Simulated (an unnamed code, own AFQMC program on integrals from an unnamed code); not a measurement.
# SiC (triplet): quantum Monte Carlo beside coupled cluster, cc-pVTZ, part 2 of 2

unnamed code, Gaussian basis, and an in-house AFQMC program on its integrals; all values are calculated; cc-pVTZ, frozen cores. Earlier steps stand in the parts before.

### Step 12. Phaseless AFQMC, CISD trial on UHF

It reads the integrals that the CCSD(T) run on this determinant wrote.

The run is started by

```bash
$ afqmc ham --method phaseless --trial cisd --walkers 2800 --populations 20 --least-time 60 --time-step 0.005 --steps-per-block 50 --equilibration-blocks 28 --max-blocks 4000 --target-error 0.00017 --factor-cut 1e-05 --start spin_pure --seed 2955 --release-times 0.24,0.51,0.99,1.62,2.4 --release-step 0.03 --release-every 3 --taylor-order 6
```

The program printed:

```text
orbitals 58  electrons 5 3  factors 379 of 388
reference energy -326.64369008 Eh
CCSD correlation -0.20677176 Eh in 17 cycles, weight of the determinant in the CISD state 0.7510
energy of the start -326.826813 Eh
 block  time / (1/Eh)  mean weight  energy / Eh
     1     0.250  1.0003  -326.837254
     2     0.500  1.0001  -326.844688
     3     0.750  1.0001  -326.850374
     4     1.000  0.9998  -326.853755
     5     1.250  1.0001  -326.856446
     6     1.500  1.0005  -326.858193
     7     1.750  0.9998  -326.861211
     8     2.000  0.9997  -326.862909
     9     2.250  0.9999  -326.862987
    10     2.500  0.9997  -326.864042
    13     3.250  0.9997  -326.865351
    17     4.250  0.9998  -326.866109
    21     5.250  0.9998  -326.865176
    25     6.250  1.0004  -326.865285
    29     7.250  0.9999  -326.867764
    33     8.250  1.0005  -326.866190
    37     9.250  0.9999  -326.866505
    41    10.250  0.9995  -326.867986
    45    11.250  1.0002  -326.867497
    49    12.250  0.9999  -326.866273
    53    13.250  0.9997  -326.867592
    57    14.250  0.9999  -326.867299
    61    15.250  0.9998  -326.866454
    65    16.250  0.9999  -326.867691
    69    17.250  1.0000  -326.867495
    73    18.250  0.9999  -326.865711
    77    19.250  0.9999  -326.866175
    81    20.250  1.0000  -326.866102
    85    21.250  1.0002  -326.866620
    89    22.250  1.0003  -326.865558
    93    23.250  1.0000  -326.864514
    97    24.250  0.9998  -326.863987
   101    25.250  1.0001  -326.865183
   105    26.250  1.0000  -326.865363
   109    27.250  0.9998  -326.867259
   113    28.250  1.0001  -326.866897
   117    29.250  1.0003  -326.867420
   121    30.250  1.0000  -326.866174
   125    31.250  0.9997  -326.864708
   129    32.250  1.0002  -326.865634
   133    33.250  1.0001  -326.867003
   137    34.250  1.0003  -326.866131
   141    35.250  1.0004  -326.867786
   145    36.250  1.0002  -326.865279
   149    37.250  1.0003  -326.867274
   153    38.250  1.0002  -326.865040
   157    39.250  0.9999  -326.863343
   161    40.250  0.9999  -326.865816
   165    41.250  0.9997  -326.863963
error from the spread of 20 populations
released: time / (1/Eh)  energy / Eh  error  mean overlap
  0.24  -326.866810  0.000151  0.9979
  0.51  -326.866965  0.000241  0.9989
  0.99  -326.867918  0.000211  0.9947
  1.62  -326.868142  0.000237  0.9918
  2.40  -326.867812  0.000363  0.9929
energy -326.866189 +/- 0.000174 Eh
```

Energy -8894.4821 ± 0.0047 eV. Caveats: constraint bias not in the error.

### Step 13. Phaseless AFQMC, single-determinant trial on UHF

It reads the integrals that the CCSD(T) run on this determinant wrote.

The run is started by

```bash
$ afqmc ham --method phaseless --trial hf --walkers 2800 --populations 20 --least-time 40 --time-step 0.005 --steps-per-block 20 --equilibration-blocks 112 --max-blocks 4000 --target-error 0.0008500000000000001 --factor-cut 1e-05 --start spin_pure --seed 9485 --taylor-order 6
```

The program printed:

```text
orbitals 58  electrons 5 3  factors 379 of 388
reference energy -326.64369008 Eh
CCSD correlation -0.20677176 Eh in 17 cycles, weight of the determinant in the CISD state 0.7510
energy of the start -326.653938 Eh
 block  time / (1/Eh)  mean weight  energy / Eh
     1     0.100  1.0009  -326.694821
     2     0.200  1.0010  -326.725186
     3     0.300  1.0008  -326.748112
     4     0.400  1.0010  -326.765337
     5     0.500  1.0008  -326.779571
     6     0.600  1.0009  -326.790830
     7     0.700  1.0011  -326.799068
     8     0.800  1.0007  -326.806881
     9     0.900  1.0005  -326.812684
    10     1.000  1.0005  -326.820811
    17     1.700  1.0000  -326.844962
    25     2.500  0.9998  -326.851831
    33     3.300  1.0000  -326.857745
    41     4.100  1.0000  -326.864479
    49     4.900  0.9998  -326.865517
    57     5.700  1.0001  -326.865235
    65     6.500  1.0003  -326.869006
    73     7.300  0.9995  -326.863169
    81     8.100  1.0001  -326.862211
    89     8.900  1.0000  -326.860963
    97     9.700  1.0002  -326.861893
   105    10.500  0.9997  -326.864448
   113    11.300  0.9999  -326.865638
   121    12.100  0.9996  -326.863471
   129    12.900  1.0002  -326.866341
   137    13.700  0.9996  -326.871813
   145    14.500  0.9991  -326.868761
   153    15.300  0.9998  -326.867341
   161    16.100  0.9997  -326.868321
   169    16.900  0.9995  -326.870062
   177    17.700  0.9993  -326.872483
   185    18.500  1.0000  -326.872136
   193    19.300  0.9997  -326.867819
   201    20.100  1.0000  -326.863722
   209    20.900  0.9996  -326.861699
   217    21.700  1.0003  -326.861971
   225    22.500  0.9995  -326.865337
   233    23.300  1.0000  -326.865060
   241    24.100  0.9998  -326.863546
   249    24.900  0.9999  -326.857763
   257    25.700  0.9999  -326.865951
   265    26.500  1.0002  -326.868031
   273    27.300  0.9998  -326.865018
   281    28.100  1.0003  -326.865036
   289    28.900  0.9997  -326.861573
   297    29.700  0.9993  -326.861559
   305    30.500  1.0002  -326.862509
   313    31.300  1.0005  -326.867472
   321    32.100  0.9997  -326.866826
error from the spread of 20 populations
energy -326.865416 +/- 0.000821 Eh
```

Energy -8894.4611 ± 0.0224 eV. Caveats: constraint bias not in the error.

### Step 14. Free-projection AFQMC, CISD trial on UHF

It reads the integrals that the CCSD(T) run on this determinant wrote.

The run is started by

```bash
$ afqmc ham --method free --trial cisd --walkers 2800 --time-step 0.03 --max-blocks 4000 --target-error 0.00034 --factor-cut 1e-05 --seed 4757 --times 0,0.3,0.6,1.2,1.8,2.4,3.6,4.8,6 --taylor-order 8
```

The program printed:

```text
orbitals 58  electrons 5 3  factors 379 of 388
reference energy -326.64369008 Eh
CCSD correlation -0.20677176 Eh in 17 cycles, weight of the determinant in the CISD state 0.7510
repeat  energy at the last time / Eh  error
    10  -326.866944  0.000917
    20  -326.867636  0.000545
    30  -326.867670  0.000411
time / (1/Eh)  energy / Eh  error  mean overlap
  0.00  -326.850466  0.000068  1.3317
  0.30  -326.858297  0.000090  1.3344
  0.60  -326.861558  0.000082  1.3345
  1.20  -326.864442  0.000102  1.3398
  1.80  -326.865685  0.000149  1.3451
  2.40  -326.866172  0.000173  1.3542
  3.60  -326.867103  0.000244  1.3676
  4.80  -326.867789  0.000409  1.3762
  6.00  -326.867644  0.000396  1.3942
energy -326.867644 +/- 0.000396 Eh
```

Energy -8894.5217 ± 0.0108 eV. Caveats: remainder of the start not in the error; start is not spin pure.

### Step 15. CCSD(T) on ROHF

Contents of in.yaml:

```yaml
crystal:
  periodic: [false, false, false]
  atoms:
    - {symbol: Si, position_ang: [0.000000, 0.000000, 0.000000]}
    - {symbol: C, position_ang: [0.000000, 0.000000, 1.709998]}
basis:
  gaussian: {orbitals: cc-pVTZ}
magnetization: {spin_polarized: false, initial_magnetization: 2}
correlation: {method: ccsd_t, electrons: outside_noble_gas, hamiltonian_folder: ham}
```

The run is started by

```bash
$ dft run in.yaml --threads 1 --pin off --events-out ev --progress --plain --max-ram 15360MiB --backend cuda --devices 0, --max-vram 18GiB
```

The program printed, shortened:

```text
Functional definition: HF
  name "HF"
  cite "Fock, Z. Phys. 61, 126 (1930) doi:10.1007/BF01340294"
  parent pbe
[...]
388 factors; integrals over basis functions are off by at most 1.0e-3 eV
[...]
mean field -8887.85317628 eV, -326.6225798249 hartree, gradient 2.5e-6 eV, S^2 2.000000; 11 other end points of the search recorded, 0 dependent functions left out
[...]
determinant -8887.85317628 eV, -326.6225798249 hartree, with singles and doubles -8894.12119745 eV, -326.8529253543 hartree
determinant -8887.70943081 eV, -326.6172972765 hartree, with singles and doubles -8893.63219525 eV, -326.8349548550 hartree
determinant -8884.05849168 eV, -326.4831277381 hartree, with singles and doubles -8891.06763649 eV, -326.7407090591 hartree
determinant -8887.85317628 eV, -326.6225798249 hartree, with singles and doubles -8894.05193644 eV, -326.8503800593 hartree
determinant -8887.70943081 eV, -326.6172972765 hartree, with singles and doubles -8893.55011142 eV, -326.8319383299 hartree
unrestricted determinant -8888.42761557 eV, -326.6436900795 hartree, S^2 2.5203
6 core orbitals not correlated: weight in the atoms' cores, before any rotation towards them, 1.000 or more for the frozen orbitals, at most 0.000 for the correlated occupied ones
reference -8887.85317628 eV, -326.6225798249 hartree; 5, 3 occupied and 53, 55 virtual orbitals, 388 factors
second order -5.32459702 eV of doubles, -0.08725930 eV of singles
cycle   1  -6.19876000 eV  change    1.6e-7 eV  update   2.5e-6
perturbative correction -0.39533164 eV, -0.0145281699 hartree
Total energy: -8894.44726792 eV, -326.8649082232 hartree
```

Wall time 16 s (1 × NVIDIA H100 80GB HBM3 with 1 thread of AMD EPYC 7R13 (Zen 3), shared host); peak host memory 1.6 GiB.

From the report: correlation -6.5941 eV; T1 0.055; largest double amplitude 0.12.

This run also writes the integrals to the folder ham.

### Step 16. CCSDT(Q) on ROHF

Edit in.yaml of step 15 so:

```diff
@@ -8,2 +8,2 @@
 magnetization: {spin_polarized: false, initial_magnetization: 2}
-correlation: {method: ccsd_t, electrons: outside_noble_gas, hamiltonian_folder: ham}
+correlation: {method: ccsdt_q, electrons: outside_noble_gas}
```

The command is unchanged.

The program printed, shortened:

```text
Functional definition: HF
  name "HF"
  cite "Fock, Z. Phys. 61, 126 (1930) doi:10.1007/BF01340294"
  parent pbe
[...]
745 factors; integrals over basis functions are off by at most 2.0e-7 eV
[...]
mean field -8887.85318486 eV, -326.6225801403 hartree, gradient 2.7e-6 eV, S^2 2.000000; 11 other end points of the search recorded, 0 dependent functions left out
[...]
determinant -8887.85318486 eV, -326.6225801403 hartree, with singles and doubles -8894.12121979 eV, -326.8529261754 hartree
determinant -8887.70943946 eV, -326.6172975943 hartree, with singles and doubles -8893.63221796 eV, -326.8349556894 hartree
determinant -8884.05850317 eV, -326.4831281604 hartree, with singles and doubles -8891.06765537 eV, -326.7407097527 hartree
determinant -8887.85318486 eV, -326.6225801403 hartree, with singles and doubles -8894.05194585 eV, -326.8503804052 hartree
determinant -8887.70943946 eV, -326.6172975943 hartree, with singles and doubles -8893.55012277 eV, -326.8319387469 hartree
unrestricted determinant -8888.42762529 eV, -326.6436904368 hartree, S^2 2.5203
6 core orbitals not correlated: weight in the atoms' cores, before any rotation towards them, 1.000 or more for the frozen orbitals, at most 0.000 for the correlated occupied ones
reference -8887.85318486 eV, -326.6225801403 hartree; 5, 3 occupied and 53, 55 virtual orbitals, 745 factors
second order -5.32461471 eV of doubles, -0.08725934 eV of singles
cycle   1  -5.78527075 eV  change   -3.7e-1 eV  update   1.1e-1
[...]
cycle  23  -6.64371747 eV  change   -2.4e-7 eV  update   7.2e-7
perturbative correction -0.03805614 eV, -0.0013985373 hartree
Total energy: -8894.53495847 eV, -326.8681307914 hartree
```

Run time: 9 s. Hardware: 1 × NVIDIA H100 80GB HBM3 with 1 thread of AMD EPYC 7R13 (Zen 3), shared host; peak host memory 1.6 GiB.

From the report: correlation -6.6818 eV; T1 0.059; largest double amplitude 0.14.

### Step 17. Phaseless AFQMC, CISD trial on ROHF

It reads the integrals that the CCSD(T) run on this determinant wrote.

The run is started by

```bash
$ afqmc ham --method phaseless --trial cisd --walkers 2800 --populations 20 --least-time 60 --time-step 0.005 --steps-per-block 50 --equilibration-blocks 28 --max-blocks 4000 --target-error 0.00017 --factor-cut 1e-05 --start spin_pure --seed 2955 --release-times 0.24,0.51,0.99,1.62,2.4 --release-step 0.03 --release-every 3 --taylor-order 6
```

The program printed:

```text
orbitals 58  electrons 5 3  factors 379 of 388
reference energy -326.62257982 Eh
CCSD correlation -0.22780009 Eh in 15 cycles, weight of the determinant in the CISD state 0.8225
energy of the start -326.850384 Eh
 block  time / (1/Eh)  mean weight  energy / Eh
     1     0.250  1.0001  -326.848795
     2     0.500  1.0000  -326.851181
     3     0.750  1.0000  -326.854311
     4     1.000  0.9997  -326.856283
     5     1.250  1.0000  -326.858025
     6     1.500  1.0004  -326.858900
     7     1.750  0.9998  -326.861275
     8     2.000  0.9997  -326.862843
     9     2.250  0.9999  -326.862996
    10     2.500  0.9997  -326.863583
    11     2.750  0.9995  -326.864194
    16     4.000  1.0000  -326.865294
    21     5.250  0.9999  -326.864611
    26     6.500  1.0002  -326.865516
    31     7.750  1.0000  -326.866131
    36     9.000  1.0000  -326.868674
    41    10.250  0.9996  -326.867113
    46    11.500  0.9995  -326.864023
    51    12.750  0.9999  -326.864636
    56    14.000  1.0000  -326.866022
    61    15.250  1.0000  -326.865027
    66    16.500  1.0003  -326.867026
    71    17.750  1.0000  -326.866722
    76    19.000  1.0001  -326.866095
    81    20.250  0.9995  -326.866225
    86    21.500  1.0001  -326.867480
    91    22.750  0.9998  -326.865839
    96    24.000  1.0002  -326.862663
   101    25.250  1.0002  -326.862917
   106    26.500  0.9997  -326.864798
   111    27.750  1.0000  -326.865290
   116    29.000  1.0004  -326.865983
   121    30.250  1.0000  -326.865015
   126    31.500  0.9994  -326.864404
   131    32.750  1.0002  -326.863617
   136    34.000  0.9997  -326.865984
   141    35.250  1.0001  -326.864407
   146    36.500  1.0001  -326.863139
   151    37.750  1.0002  -326.864611
   156    39.000  1.0001  -326.865927
   161    40.250  1.0002  -326.864405
   166    41.500  1.0000  -326.864510
   171    42.750  1.0005  -326.864637
   176    44.000  1.0004  -326.862665
   181    45.250  1.0000  -326.863167
   186    46.500  1.0001  -326.866684
   191    47.750  1.0003  -326.865987
   196    49.000  1.0002  -326.866062
   201    50.250  0.9993  -326.866661
   206    51.500  1.0000  -326.864840
error from the spread of 20 populations
released: time / (1/Eh)  energy / Eh  error  mean overlap
  0.24  -326.865961  0.000177  0.9978
  0.51  -326.866314  0.000213  0.9970
  0.99  -326.866642  0.000399  0.9972
  1.62  -326.867842  0.000338  0.9927
  2.40  -326.867263  0.000369  0.9932
energy -326.865518 +/- 0.000163 Eh
```

Energy -8894.4639 ± 0.0044 eV. Caveats: constraint bias not in the error.

### Step 18. Phaseless AFQMC, single-determinant trial on ROHF

It reads the integrals that the CCSD(T) run on this determinant wrote.

The run is started by

```bash
$ afqmc ham --method phaseless --trial hf --walkers 2800 --populations 20 --least-time 40 --time-step 0.005 --steps-per-block 20 --equilibration-blocks 112 --max-blocks 4000 --target-error 0.0008500000000000001 --factor-cut 1e-05 --start spin_pure --seed 9485 --taylor-order 6
```

The program printed:

```text
orbitals 58  electrons 5 3  factors 379 of 388
reference energy -326.62257982 Eh
CCSD correlation -0.22780009 Eh in 15 cycles, weight of the determinant in the CISD state 0.8225
energy of the start -326.622581 Eh
 block  time / (1/Eh)  mean weight  energy / Eh
     1     0.100  1.0010  -326.666110
     2     0.200  1.0010  -326.698678
     3     0.300  1.0009  -326.722954
     4     0.400  1.0011  -326.741792
     5     0.500  1.0009  -326.757955
     6     0.600  1.0010  -326.770579
     7     0.700  1.0012  -326.780602
     8     0.800  1.0007  -326.790197
     9     0.900  1.0005  -326.795919
    10     1.000  1.0006  -326.804686
    11     1.100  1.0003  -326.809023
    21     2.100  1.0002  -326.837145
    31     3.100  1.0002  -326.857652
    41     4.100  1.0000  -326.859193
    51     5.100  0.9997  -326.864105
    61     6.100  1.0002  -326.862908
    71     7.100  0.9999  -326.856324
    81     8.100  1.0000  -326.856513
    91     9.100  0.9998  -326.864920
   101    10.100  0.9997  -326.858125
   111    11.100  0.9999  -326.856970
   121    12.100  1.0002  -326.855812
   131    13.100  0.9995  -326.866244
   141    14.100  1.0003  -326.867773
   151    15.100  1.0007  -326.864545
   161    16.100  0.9999  -326.863503
   171    17.100  0.9996  -326.864436
   181    18.100  1.0000  -326.860519
   191    19.100  1.0002  -326.856118
   201    20.100  0.9998  -326.861474
   211    21.100  1.0005  -326.854847
   221    22.100  1.0000  -326.862719
   231    23.100  1.0001  -326.861855
   241    24.100  0.9997  -326.854451
   251    25.100  1.0001  -326.850187
   261    26.100  1.0007  -326.857575
   271    27.100  0.9997  -326.853884
   281    28.100  1.0003  -326.854144
   291    29.100  0.9996  -326.853989
   301    30.100  1.0002  -326.847344
   311    31.100  1.0001  -326.857901
   321    32.100  0.9998  -326.858982
   331    33.100  0.9997  -326.851489
   341    34.100  1.0001  -326.855292
   351    35.100  1.0000  -326.862812
   361    36.100  1.0003  -326.861453
   371    37.100  1.0003  -326.856372
   381    38.100  1.0004  -326.857214
   391    39.100  1.0002  -326.853916
   401    40.100  0.9998  -326.854777
   411    41.100  1.0001  -326.854015
error from the spread of 20 populations
energy -326.858022 +/- 0.000838 Eh
```

Energy -8894.2599 ± 0.0228 eV. Caveats: constraint bias not in the error.

### Step 19. Free-projection AFQMC, CISD trial on ROHF

It reads the integrals that the CCSD(T) run on this determinant wrote.

The run is started by

```bash
$ afqmc ham --method free --trial cisd --walkers 2800 --time-step 0.03 --max-blocks 4000 --target-error 0.00034 --factor-cut 1e-05 --seed 4757 --times 0,0.3,0.6,1.2,1.8,2.4,3.6,4.8,6 --taylor-order 8
```

The program printed:

```text
orbitals 58  electrons 5 3  factors 379 of 388
reference energy -326.62257982 Eh
CCSD correlation -0.22780009 Eh in 15 cycles, weight of the determinant in the CISD state 0.8225
repeat  energy at the last time / Eh  error
    10  -326.868751  0.001320
    20  -326.869056  0.000732
    30  -326.868686  0.000553
    40  -326.868617  0.000431
time / (1/Eh)  energy / Eh  error  mean overlap
  0.00  -326.850412  0.000043  1.2159
  0.30  -326.858934  0.000057  1.2181
  0.60  -326.862396  0.000065  1.2178
  1.20  -326.865322  0.000080  1.2208
  1.80  -326.866635  0.000089  1.2242
  2.40  -326.867208  0.000110  1.2286
  3.60  -326.867578  0.000208  1.2418
  4.80  -326.867803  0.000284  1.2657
  6.00  -326.868591  0.000413  1.2744
energy -326.868591 +/- 0.000413 Eh
```

Hardware: 1 × NVIDIA H100 80GB HBM3 with 2 threads of AMD EPYC 7R13 (Zen 3), shared host.

Energy -8894.5475 ± 0.0112 eV. Caveats: remainder of the start not in the error.

### Step 20. All levels side by side

On the UHF determinant, counted from CCSDT(Q) (a yardstick, not exact):

| level | energy (eV) | from CCSDT(Q) (meV) | statistical error (meV) |
| --- | --- | --- | --- |
| HF | -8888.4276 | +6110.7 |  |
| MP2 | -8892.8461 | +1692.3 |  |
| CCSD | -8894.0542 | +484.2 |  |
| CCSD(T) | -8894.4111 | +127.3 |  |
| CCSDT(Q) | -8894.5384 | 0.0 |  |
| Phaseless AFQMC, CISD trial, step 0.005, 2800 walkers | -8894.4821 | +56.2 | 4.7 |
| Phaseless AFQMC, single-determinant trial, step 0.005, 2800 walkers | -8894.4611 | +77.3 | 22.4 |
| Free-projection AFQMC, CISD trial, step 0.03, 2800 walkers | -8894.5217 | +16.6 | 10.8 |

On the ROHF determinant, counted from CCSDT(Q) (a yardstick, not exact):

| level | energy (eV) | from CCSDT(Q) (meV) | statistical error (meV) |
| --- | --- | --- | --- |
| HF | -8887.8532 | +6681.8 |  |
| MP2 | -8893.2650 | +1269.9 |  |
| CCSD | -8894.0519 | +483.0 |  |
| CCSD(T) | -8894.4473 | +87.7 |  |
| CCSDT(Q) | -8894.5350 | 0.0 |  |
| Phaseless AFQMC, CISD trial, step 0.005, 2800 walkers | -8894.4639 | +71.1 | 4.4 |
| Phaseless AFQMC, single-determinant trial, step 0.005, 2800 walkers | -8894.2599 | +275.1 | 22.8 |
| Free-projection AFQMC, CISD trial, step 0.03, 2800 walkers | -8894.5475 | -12.5 | 11.2 |

The functionals' totals stand on their own zeros and serve differences with other points: PBE -8903.474 eV; r2SCAN -8907.463 eV; PBE0 -8904.087 eV; B3LYP -8909.350 eV; wB97M-V -8907.948 eV; B2PLYP -8904.624 eV.

### Step 21. What came out

What follows sums up all 2 parts.

| quantity | value |
| --- | --- |
| CCSD(T) on UHF from CCSDT(Q) | +127.3 meV |
| Phaseless AFQMC, CISD trial on UHF from CCSDT(Q) | +56.2 ± 4.7 meV |
| Phaseless AFQMC, single-determinant trial on UHF from CCSDT(Q) | +77.3 ± 22.4 meV |
| Free-projection AFQMC, CISD trial on UHF from CCSDT(Q) | +16.6 ± 10.8 meV |
| CCSD(T) on ROHF from CCSDT(Q) | +87.7 meV |
| Phaseless AFQMC, CISD trial on ROHF from CCSDT(Q) | +71.1 ± 4.4 meV |
| Phaseless AFQMC, single-determinant trial on ROHF from CCSDT(Q) | +275.1 ± 22.8 meV |
| Free-projection AFQMC, CISD trial on ROHF from CCSDT(Q) | -12.5 ± 11.2 meV |

In words: On UHF the phaseless walk with the CISD trial lies +56.2 meV from CCSDT(Q), 12 times its error bar. Free projection has no constraint; at the last time it gives +16.6 ± 10.8 meV, and from a start that isn't spin pure other spins can mix in. On ROHF the phaseless walk with the CISD trial lies +71.1 meV from CCSDT(Q), 16 times its error bar. A single-determinant trial moves the result by +204.0 meV. Free projection has no constraint; at the last time it gives -12.5 ± 11.2 meV. Error bars are statistical and leave out the constraint, the time step and what remains of the start.
